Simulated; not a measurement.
**H3O (doublet): correlated methods under varied settings at distance H1–H2 along a hydrogen transfer = 0.817 Å**

Aim: run H3O (doublet) at one geometry under a spread of methods and options, and see what each costs and gives.

Program: an electronic-structure code, Gaussian basis. Level of theory: the settings change from run to run. These are calculated values, not measurements.

5 further runs of the same task are left out: 4 that didn't finish, 1 set aside as unsound or not needed.

**1. The geometry**

The geometry derives from fragments relaxed apart (PBE0/def2-TZVP) and kept rigid, so it is no stationary point. A hydrogen atom is moved between rigid fragments.

4 atoms, charge 0, spin multiplicity 2.

Atoms are counted from 1 here; the program's logs count them from 0.

Bond lengths: H1–H2 0.817 Å, O3–H4 0.973 Å.

**2. CCSD on UHF/6-31G**

The input, in.yaml:

```yaml
crystal:
  periodic: [false, false, false]
  atoms:
    - {symbol: H, position_ang: [-2.060156, 0.049803, 0.000000]}
    - {symbol: H, position_ang: [-1.243156, 0.049803, 0.000000]}
    - {symbol: O, position_ang: [0.180844, 0.049803, 0.000000]}
    - {symbol: H, position_ang: [0.432703, -0.890147, 0.000000]}
basis:
  gaussian: {orbitals: 6-31G, point_charges: [{charge: 0.50, position_ang: [3.566, 0.333, -0.010]}]}
magnetization: {spin_polarized: true, initial_magnetization: 1}
correlation: {method: ccsd, electrons: valence}
```

Started as:

```sh
$ dft run in.yaml --threads 1 --pin off --events-out ev --progress --plain --max-ram 2393MiB
```

Log, cut to the lines that bear on the results:

```text
Functional definition: HF
  name "HF"
  cite "Fock, Z. Phys. 61, 126 (1930) doi:10.1007/BF01340294"
  parent pbe
[...]
171 factors; integrals over basis functions are off by at most 1.1e-3 eV
[...]
mean field -2080.60658496 eV, -76.4608817115 hartree, gradient 1.2e-6 eV, S^2 0.773816; 5 other end points of the search recorded, 0 dependent functions left out
determinant -2080.60658496 eV, -76.4608817115 hartree, with singles and doubles -2084.20737368 eV, -76.5932082564 hartree
determinant -2080.14428076 eV, -76.4438923454 hartree, with singles and doubles -2083.49228617 eV, -76.5669292750 hartree
1 core orbitals not correlated: weight in the atoms' cores, before any rotation towards them, 1.000 or more for the frozen orbitals, at most 0.000 for the correlated occupied ones
reference -2080.60658496 eV, -76.4608817115 hartree; 5, 4 occupied and 9, 10 virtual orbitals, 171 factors
second order -3.10361768 eV of doubles, -0.00000000 eV of singles
cycle   1  -3.60075544 eV  change    3.3e-5 eV  update   1.0e-3
[...]
cycle   7  -3.60129854 eV  change   -7.5e-6 eV  update   4.8e-6
Total energy: -2084.20788350 eV, -76.5932269917 hartree
```

Run time: 0.21 s. Hardware: 1 thread of Arm Neoverse V1, shared host.

From the report: ⟨S²⟩ of the determinant 0.774 (pure doublet: 0.75); correlation -3.6013 eV; T1 0.022; largest double amplitude 0.07.

**3. CISD/6-31G***

The input, in.yaml:

```yaml
crystal:
  periodic: [false, false, false]
  atoms:
    - {symbol: H, position_ang: [-2.060156, 0.049803, 0.000000]}
    - {symbol: H, position_ang: [-1.243156, 0.049803, 0.000000]}
    - {symbol: O, position_ang: [0.180844, 0.049803, 0.000000]}
    - {symbol: H, position_ang: [0.432703, -0.890147, 0.000000]}
basis:
  gaussian: {orbitals: "6-31G*"}
magnetization: {spin_polarized: false, initial_magnetization: 1}
correlation: {active_space: {ras: {orbitals: [5, 1, 15], electrons: 11, max_holes: 2, max_particles: 2}, fixed_orbitals: true}}
output: {forces: true}
```

The command is unchanged.

Log, cut to the lines that bear on the results:

```text
Functional definition: HF
  name "HF"
  cite "Fock, Z. Phys. 61, 126 (1930) doi:10.1007/BF01340294"
  parent pbe
[...]
221 factors; integrals over basis functions are off by at most 1.0e-3 eV
[...]
mean field -2080.93026629 eV, -76.4727767810 hartree, gradient 6.3e-6 eV, S^2 0.750000; 6 other end points of the search recorded, 0 dependent functions left out
reference -2080.93026629 eV, -76.4727767810 hartree; 6, 5 occupied and 15, 16 virtual orbitals, 221 factors
state -2086.04439185 eV, -76.6607174289 hartree
[...]
Total energy: -2086.04439185 eV, -76.6607174289 hartree
Atom 0 at    -2.060156     0.049803     0.000000 Å, force     0.889752    -0.132822     0.000000 eV/Å
Atom 1 at    -1.243156     0.049803     0.000000 Å, force    -2.030961     0.049781     0.000000 eV/Å
Atom 2 at     0.180844     0.049803     0.000000 Å, force     1.279916     0.465749    -0.000000 eV/Å
Atom 3 at     0.432703    -0.890147     0.000000 Å, force    -0.138706    -0.382708     0.000000 eV/Å
Dipole moment:     0.054737    -0.361646     0.000000 e Å
```

It took 0.69 s on 1 thread of Arm Neoverse V1, shared host.

From the report: 8,438 determinants.

**4. CCSD(T) on ROHF/6-31G**

The input, in.yaml:

```yaml
crystal:
  periodic: [false, false, false]
  atoms:
    - {symbol: H, position_ang: [-2.060156, 0.049803, 0.000000]}
    - {symbol: H, position_ang: [-1.243156, 0.049803, 0.000000]}
    - {symbol: O, position_ang: [0.180844, 0.049803, 0.000000]}
    - {symbol: H, position_ang: [0.432703, -0.890147, 0.000000]}
basis:
  gaussian: {orbitals: 6-31G}
magnetization: {spin_polarized: false, initial_magnetization: 1}
correlation: {method: ccsd_t, electrons: valence, diis_vectors: 12}
scf: {omitted_lower_state_checks: [cluster_reference]}
```

Launched as before.

Log, cut to the lines that bear on the results:

```text
Functional definition: HF
  name "HF"
  cite "Fock, Z. Phys. 61, 126 (1930) doi:10.1007/BF01340294"
  parent pbe
[...]
171 factors; integrals over basis functions are off by at most 1.1e-3 eV
[...]
mean field -2080.49742748 eV, -76.4568702481 hartree, gradient 1.7e-6 eV, S^2 0.750000; 6 other end points of the search recorded, 0 dependent functions left out
1 core orbitals not correlated: weight in the atoms' cores, before any rotation towards them, 1.000 or more for the frozen orbitals, at most 0.000 for the correlated occupied ones
reference -2080.49742748 eV, -76.4568702481 hartree; 5, 4 occupied and 9, 10 virtual orbitals, 171 factors
second order -3.10548134 eV of doubles, -0.05442042 eV of singles
cycle   1  -3.43805639 eV  change   -2.8e-1 eV  update   5.8e-2
[...]
cycle  11  -3.69772326 eV  change    2.4e-7 eV  update   1.1e-5
perturbative correction -0.03259674 eV, -0.0011979080 hartree
Total energy: -2084.22774747 eV, -76.5939569794 hartree
Checks for a lower state left out: cluster_reference
```

Wall time 0.3 s (1 thread of Arm Neoverse V1, shared host).

From the report: correlation -3.7303 eV; T1 0.033; largest double amplitude 0.07.

**5. CCSDT(Q) on UHF/6-31G**

Edit in.yaml of step 4 so:

```diff
@@ -9,4 +9,3 @@
   gaussian: {orbitals: 6-31G}
-magnetization: {spin_polarized: false, initial_magnetization: 1}
-correlation: {method: ccsd_t, electrons: valence, diis_vectors: 12}
-scf: {omitted_lower_state_checks: [cluster_reference]}
+magnetization: {spin_polarized: true, initial_magnetization: 1}
+correlation: {method: ccsdt_q, electrons: valence}
```

The command is unchanged.

Log, cut to the lines that bear on the results:

```text
Functional definition: HF
  name "HF"
  cite "Fock, Z. Phys. 61, 126 (1930) doi:10.1007/BF01340294"
  parent pbe
[...]
268 factors; integrals over basis functions are off by at most 6.5e-8 eV
[...]
mean field -2080.62793447 eV, -76.4616662915 hartree, gradient 9.7e-7 eV, S^2 0.771410; 6 other end points of the search recorded, 0 dependent functions left out
determinant -2080.62793447 eV, -76.4616662915 hartree, with singles and doubles -2084.19685309 eV, -76.5928216317 hartree
determinant -2080.19613121 eV, -76.4457978143 hartree, with singles and doubles -2083.54529977 eV, -76.5688774889 hartree
1 core orbitals not correlated: weight in the atoms' cores, before any rotation towards them, 1.000 or more for the frozen orbitals, at most 0.000 for the correlated occupied ones
reference -2080.62793447 eV, -76.4616662915 hartree; 5, 4 occupied and 9, 10 virtual orbitals, 268 factors
second order -3.07476197 eV of doubles, -0.00000000 eV of singles
cycle   1  -3.33876977 eV  change   -2.6e-1 eV  update   5.3e-2
[...]
cycle  16  -3.60529270 eV  change    9.0e-7 eV  update   4.1e-7
perturbative correction -0.00762238 eV, -0.0002801171 hartree
Total energy: -2084.24084954 eV, -76.5944384715 hartree
```

Wall time 2 s (1 thread of Arm Neoverse V1, shared host).

From the report: ⟨S²⟩ of the determinant 0.771 (pure doublet: 0.75); correlation -3.6129 eV; T1 0.020; largest double amplitude 0.07.

**6. The runs in one table**

Where basis and cores are those of an earlier FCI/6-31G run (-2084.2410 eV), and the state is the same kind, the miss against it is given.

```
                                    level  correlated  functions  energy (eV)  from FCI (meV)    time
CCSD on UHF/6-31G (beside a point charge)     valence         15   -2084.2079                  0.21 s
                              CISD/6-31G*         all         21   -2086.0444                  0.69 s
                    CCSD(T) on ROHF/6-31G     valence         15   -2084.2277            13.2   0.3 s
                    CCSDT(Q) on UHF/6-31G     valence         15   -2084.2408             0.1     2 s
```

**7. Outcome**

```
quantity                                              value
    runs                                                  4
quickest  CCSD on UHF/6-31G (beside a point charge), 0.21 s
 slowest                         CCSDT(Q) on UHF/6-31G, 2 s
```

**Reading.** Total energies in different bases, with other cores or another treatment of relativity can't be set against each other. CCSDT(Q) on UHF/6-31G took 10 times as long as CCSD on UHF/6-31G (beside a point charge); the jobs differ in more than the method. Among the correlated runs with a miss given, it spans +0 to +13 meV.
